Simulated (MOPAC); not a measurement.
A run for MOPAC: AM1 on C2H4 (SMILES C=C), a point of a bond scan (R = 1.896 Å).

```
AM1 1SCF PRECISE CHARGE=0 THREADS=1
C2H4

C     -0.66203009 1    -0.00497945 1    -0.01848744 1
C      0.66203009 1     0.00497945 1     0.01848744 1
H     -1.67205335 1     1.59932363 1     0.00021010 1
H     -1.22384631 1    -0.93029085 1    -0.06097800 1
H      1.23918624 1    -0.91176517 1     0.00780313 1
H      1.22384631 1     0.93029085 1     0.06097800 1
```

Output:

```
*******************************************************************************
 **                                                                           **
 **                              MOPAC v23.2.5                                **
 **                                                                           **
 *******************************************************************************
 ** MOPAC's Digital Object Identifier: https://doi.org/10.5281/zenodo.6511958 **
 **                                                                           **
 ** Please cite the open-source release paper for use of this MOPAC version:  **
 ** J. E. Moussa and J. J. P. Stewart (2026)                                  **
 ** MOPAC: An open-source semiempirical molecular orbital program             **
 ** J. Open Source Softw., 11(119), 8025, https://doi.org/10.21105/joss.08025 **
 *******************************************************************************

                              AM1 CALCULATION RESULTS

 *******************************************************************************
 *  AM1        - The AM1 Hamiltonian to be used
 *
 *
 *
 *                 CHARGE ON SYSTEM = 0
 *
 *
 *
 *  PRECISE    - TIGHTER CRITERIA TO BE USED
 *  1SCF       - DO 1 SCF AND THEN STOP
 *  THREADS=1  - MULTI-THREADING NOT USED
 *  T=         - A TIME OF 172800.0 SECONDS REQUESTED
 *  DUMP=N     - RESTART FILE WRITTEN EVERY 7200.0 SECONDS REQUESTED
 *******************************************************************************
AM1 1SCF PRECISE CHARGE=0 THREADS=1
 C2H4

   ATOM   CHEMICAL          X               Y               Z
  NUMBER   SYMBOL      (ANGSTROMS)     (ANGSTROMS)     (ANGSTROMS)

     1       C         -0.66203009  *  -0.00497945  *  -0.01848744  *
     2       C          0.66203009  *   0.00497945  *   0.01848744  *
     3       H         -1.67205335  *   1.59932363  *   0.00021010  *
     4       H         -1.22384631  *  -0.93029085  *  -0.06097800  *
     5       H          1.23918624  *  -0.91176517  *   0.00780313  *
     6       H          1.22384631  *   0.93029085  *   0.06097800  *



          CARTESIAN COORDINATES

    NO.       ATOM           X           Y           Z

     1         C         -0.6620     -0.0050     -0.0185
     2         C          0.6620      0.0050      0.0185
     3         H         -1.6721      1.5993      0.0002
     4         H         -1.2238     -0.9303     -0.0610
     5         H          1.2392     -0.9118      0.0078
     6         H          1.2238      0.9303      0.0610

  H: (AM1): M.J.S. DEWAR ET AL, J. AM. CHEM. SOC. 107 3902-3909 (1985)
  C: (AM1): M.J.S. DEWAR ET AL, J. AM. CHEM. SOC. 107 3902-3909 (1985)

           Empirical Formula: C2 H4  =     6 atoms



      MOLECULAR POINT GROUP   :   Cs


      RHF CALCULATION, NO. OF DOUBLY OCCUPIED LEVELS = 6


 -------------------------------------------------------------------------------
 AM1 1SCF PRECISE CHARGE=0 THREADS=1
 C2H4



     1SCF WAS SPECIFIED, SO BFGS WAS NOT USED
     SCF FIELD WAS ACHIEVED


                              AM1 CALCULATION
                                                       MOPAC v23.2.5 Linux




          FINAL HEAT OF FORMATION =        110.05724 KCAL/MOL =     460.47951 KJ/MOL


          COSMO AREA              =         77.36 SQUARE ANGSTROMS
          COSMO VOLUME            =         57.90 CUBIC ANGSTROMS

          IONIZATION POTENTIAL    =          9.871769 EV
          HOMO LUMO ENERGIES (EV) =         -9.872  0.252
          NO. OF FILLED LEVELS    =          6
          MOLECULAR WEIGHT        =         28.0536         POINT GROUP:  Cs

          MOLECULAR DIMENSIONS (Angstroms)

            Atom       Atom       Distance
            H     5    H     3     3.84460
            H     6    H     4     3.01002
            C     2    C     1     0.00000


          SCF CALCULATIONS        =          1





   ATOM   CHEMICAL          X               Y               Z
  NUMBER   SYMBOL      (ANGSTROMS)     (ANGSTROMS)     (ANGSTROMS)

     1       C         -0.66203009  *  -0.00497945  *  -0.01848744  *
     2       C          0.66203009  *   0.00497945  *   0.01848744  *
     3       H         -1.67205335  *   1.59932363  *   0.00021010  *
     4       H         -1.22384631  *  -0.93029085  *  -0.06097800  *
     5       H          1.23918624  *  -0.91176517  *   0.00780313  *
     6       H          1.22384631  *   0.93029085  *   0.06097800  *

                             CARTESIAN COORDINATES

   1    C       -0.662030090    -0.004979450    -0.018487440
   2    C        0.662030090     0.004979450     0.018487440
   3    H       -1.672053350     1.599323630     0.000210100
   4    H       -1.223846310    -0.930290850    -0.060978000
   5    H        1.239186240    -0.911765170     0.007803130
   6    H        1.223846310     0.930290850     0.060978000


           Empirical Formula: C2 H4  =     6 atoms



      MOLECULAR POINT GROUP   :   Cs


                  EIGENVALUES
 -32.41030 -20.77126 -15.16980 -13.48936 -10.38720  -9.87177   0.25155   1.62055
   4.35364   4.92587   5.56759   5.96254


              NET ATOMIC CHARGES AND DIPOLE CONTRIBUTIONS

  ATOM NO.   TYPE          CHARGE      No. of ELECS.   s-Pop       p-Pop
    1          C          -0.208005        4.2080     1.34023     2.86777
    2          C          -0.251651        4.2517     1.24013     3.01152
    3          H           0.104157        0.8958     0.89584
    4          H           0.124403        0.8756     0.87560
    5          H           0.117460        0.8825     0.88254
    6          H           0.113635        0.8864     0.88636
 DIPOLE           X         Y         Z       TOTAL
 POINT-CHG.    -0.339     0.237    -0.003     0.414
 HYBRID         0.163    -0.198    -0.001     0.256
 SUM           -0.177     0.039    -0.004     0.181


          ATOMIC ORBITAL ELECTRON POPULATIONS

     Atom    s        px        py        pz
    1  C   1.34023   0.94923   0.96355   0.95499
    2  C   1.24013   0.95082   1.01575   1.04495
    3  H   0.89584
    4  H   0.87560
    5  H   0.88254
    6  H   0.88636

 **********************
 *                    *
 * JOB ENDED NORMALLY *
 *                    *
 **********************




 == MOPAC DONE ==
```

The run finished.

Cost: roughly 0.020 core-seconds.
